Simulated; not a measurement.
## Data sheet: ZrO2 (DFT)

ZrO2:
```xyz
6
Lattice="3.6210 0.0000 0.0000 0.0000 3.6210 0.0000 0.0000 0.0000 5.2828" Properties=species:S:1:pos:R:3 pbc="T T T"
Zr     0.0000     0.0000     0.0000
Zr     1.8105     1.8105     2.6414
O      0.0000     1.8105     1.6227
O      0.0000     1.8105     4.2641
O      1.8105     0.0000     1.0187
O      1.8105     0.0000     3.6601
```

Space group P4_2/nmc (No. 137); conventional cell a = 3.621 Å, b = 3.621 Å, c = 5.283 Å, α = 90.00°, β = 90.00°, γ = 90.00°.

Method: PBE (plane waves, PAW). Structure relaxed to zero pressure with the same functional. Other levels are named where they apply.

### Cell and energy

```yaml
volume_per_atom: 11.54 Å³
density: 5.91 g/cm³
Formation energy from the elements (no fitted shifts): -3.37 eV/atom
```

### Electronic structure

```yaml
band_gap: 4.03 eV (indirect)
valence_band_maximum: on the M–Γ line, 54 % of the way from M
conduction_band_minimum: at Γ
smallest_direct_gap_on_the_standard_path: 4.13 eV
electron_effective_mass: 0.61, 0.61, 2.3 mₑ (principal values)
Electron effective mass with spin–orbit coupling: 0.61, 0.61, 2.3 mₑ (principal values)
hole_effective_mass: 0.72, 2.1, 8.4 mₑ (principal values)
Hole effective mass with spin–orbit coupling: 0.73, 2.1, 7.6 mₑ (principal values)
HSE06 gap on the PBE cell: 5.68 eV
Gap with spin–orbit coupling: 4.04 eV
```

### Mechanics

```yaml
Bulk modulus (Birch–Murnaghan fit): 153 GPa
Pressure derivative B′: 6.4
Elastic constants (relaxed ions, GPa): C11 = 336, C12 = 211, C13 = 52.2, C33 = 248, C44 = 8.8, C66 = 152
mechanical_stability: stable (all eigenvalues of C positive)
```

### Dielectric response

```yaml
Electronic dielectric constant ε∞ (DFPT): 5.73 (xx = yy), 4.99 (zz)
Static dielectric constant ε0 (ions relaxed, cell fixed): 131 (xx = yy), 18.5 (zz)
Born charges (a third of the trace): Zr +5.46, O -2.73 e
```

### Phonons

```yaml
Highest zone-centre frequency (without LO–TO term): 18.56 THz
zone_centre_stability: no imaginary mode at Γ
dynamical_stability_on_the_path: stable (no imaginary branch)
zero_point_energy: 64.8 meV/atom
Vibrational entropy at 300 K: 20.0 J/(K·mol of atoms)
```

### Charges

```yaml
bader_charges: Zr +2.61, O -1.30 e
```

Measured values beside these (the calculation is for a static lattice, so differences also hold thermal and zero-point effects unless the basis says static lattice):

| quantity | measured | PBE | basis and source |
|---|---|---|---|
| ε∞ | 4.90 | 5.48 | temperature not stated; as given in Matteo Gerosa, Carlo Enrico Bottani, Lucia Caramella et al., Physical Review B (2015), arXiv:1508.02174 |

This is a known high-temperature phase of the composition, computed here at zero pressure and temperature. The PBE relaxation kept the symmetry of its start. The run is not spin-polarised. The references are the lowest solids computed at this level, not always the standard phases (solids in place of the gases). Scalar-relativistic: spin–orbit coupling is off unless named, which matters more the heavier the elements.

Potentials: the later of the program's two PAW sets.
